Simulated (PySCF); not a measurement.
**trans-3-hexene: geometry, NMR shifts, spin-spin couplings, electronic excitations and core binding energies**

What NMR shifts, spin-spin couplings, electronic excitations and core binding energies should trans-3-hexene (`CC/C=C/CC`) show?

Programs: PySCF 2.14.0, with density-fitted response routines of our own. Each step states its level of theory. These are calculated values for one molecule in the gas phase, unless marked as measured. Atoms are numbered from 0 throughout.

## (1) The molecule as given

18 atoms, charge 0, multiplicity 1; geometry from: MMFF94s.

Bonds of the start (Å): C0–C1 1.52, C1–C2 1.50, C2–C3 1.34, C3–C4 1.50, C4–C5 1.52, C0–H6 1.10, C0–H7 1.09, C0–H8 1.10, C1–H9 1.10, C1–H10 1.10, C2–H11 1.09, C3–H12 1.09, C4–H13 1.10, C4–H14 1.10, C5–H15 1.10, C5–H16 1.09, C5–H17 1.10.

## (2) Optimising the geometry at PBE0-D3(BJ)/def2-SVP

The job: settings as JSON, then the geometry in Å.

```
{"job": {"xc": "PBE0", "basis": "def2-SVP", "d3": "d3bj", "grid": 1, "kind": "geom"}, "charge": 0, "multiplicity": 1}
C      2.612435    -0.988270    -0.306690
C      1.941794     0.027239     0.605193
C      0.670912     0.550489     0.000959
C     -0.541925     0.391272     0.553516
C     -1.811490     0.924140    -0.045056
C     -2.775145    -0.199705    -0.392747
H      1.963804    -1.853824    -0.479240
H      3.542191    -1.347020     0.146359
H      2.858779    -0.547510    -1.278679
H      1.752421    -0.434328     1.581326
H      2.622406     0.868986     0.776468
H      0.768632     1.094336    -0.936759
H     -0.638614    -0.145059     1.495658
H     -2.284297     1.599612     0.676954
H     -1.604621     1.513446    -0.945980
H     -3.041104    -0.783678     0.494924
H     -3.697813     0.210798    -0.815325
H     -2.338366    -0.880924    -1.130882
```

**Question.** This job is followed by: GIAO PBE0/pcSseg-1 NMR shielding, non-relativistic, gas phase; B3LYP/pcJ-1 indirect spin-spin coupling, non-relativistic, gas phase; TDDFT CAM-B3LYP/def2-SVPD, vertical, gas phase, core orbitals frozen in the response; GIAO wB97X-D/pcSseg-1 NMR shielding, non-relativistic, gas phase; delta-SCF UKS SCAN, pcX-2 on the ionised atom, pcseg-1 elsewhere, spin-free X2C. Predict these results of the whole session: point group; rotational constants (main isotopes); ¹³C shifts against TMS (PBE0/pcSseg-1, means over atoms taken as alike); ¹H shifts against TMS (PBE0/pcSseg-1, means over atoms taken as alike); largest coupling of the table (B3LYP/pcJ-1); lowest singlet (CAM-B3LYP/def2-SVPD); lowest triplet; vertical ionisation energy (ΔSCF); C1s binding energies, SCAN/pcX-2; range of the shift of C1.

**Answer**, as computed:

| quantity | value |
| --- | --- |
| point group | C2 |
| rotational constants (main isotopes) | 9.34, 1.36, 1.28 GHz |
| ¹³C shifts against TMS (PBE0/pcSseg-1, means over atoms taken as alike) | 140.5, 30.8, 17.0 ppm |
| ¹H shifts against TMS (PBE0/pcSseg-1, means over atoms taken as alike) | 5.60, 1.94, 0.97 ppm |
| largest coupling of the table (B3LYP/pcJ-1) | ¹J(C,H) C2–H11, 155.1 Hz |
| lowest singlet (CAM-B3LYP/def2-SVPD) | 7.06 eV (176 nm), f = 0.481 |
| lowest triplet | 4.32 eV |
| vertical ionisation energy (ΔSCF) | 9.03 eV |
| C1s binding energies, SCAN/pcX-2 | C1 290.55, C0 290.44, C2 289.91 eV |
| range of the shift of C1 | 29.9 to 30.8 ppm |

What this shows: Over 6 steps the energy fell by 0.036 eV; of the close pairs, C2–H11 changed most, 1.088 to 1.100 Å. The most deshielded carbon is C2, C3 (mean) (alkene CH), at 140.5 ppm: as expected for a trigonal carbon in a double bond. In the run at B3LYP/pcJ-1, the largest coupling of the table is C2–H11 (mean over like pairs), 155.1 Hz, of which the Fermi-contact term gives 153.8 Hz. Couplings across rotatable bonds belong to this one conformer; where others are populated, the observed values are averages. The lowest singlet, at 7.06 eV, is HOMO→LUMO 0.83 and is bright; of the 10 states computed, the strongest absorption comes from states 1 to 2 together at 7.06 eV. The lowest triplet lies 2.73 eV below the lowest singlet (triplets in Tamm-Dancoff, singlets in full TDDFT). At CAM-B3LYP/def2-SVPD, the highest states lie near or above the ionisation energy, where they hang on the basis. ΔSCF puts the ionisation energy at 9.03 eV, 0.76 eV above −ε(HOMO). The dipole moment, 0.02 D, compares with 0.00 D measured (one conformer here). Across the 2 runs the shift of C1 (with its like atoms) moves most, between 29.9 (wB97X-D/pcSseg-1) and 30.8 ppm (PBE0/pcSseg-1).

**Sources of the measured values.**

Muller, Mokrushina, Arlt, J. Chem. Eng. Data 57 (2012) 1231, supporting information reports: dipole moment (phase not stated) 0 D.

Cost: 6 timed runs behind this (inputs of 18 atoms) took 37 s to 2.7 min of wall time each (median 83 s), on one thread (processor not recorded). Of these: PBE0/pcSseg-1 NMR shielding, 37 s; wB97X-D/pcSseg-1 NMR shielding, 43 s; PBE0-D3(BJ)/def2-SVP geometry optimisation, 1.7 min; B3LYP/pcJ-1 indirect spin-spin coupling, 2 min; TDDFT CAM-B3LYP/def2-SVPD, 2.7 min. This isn't a like-for-like benchmark.
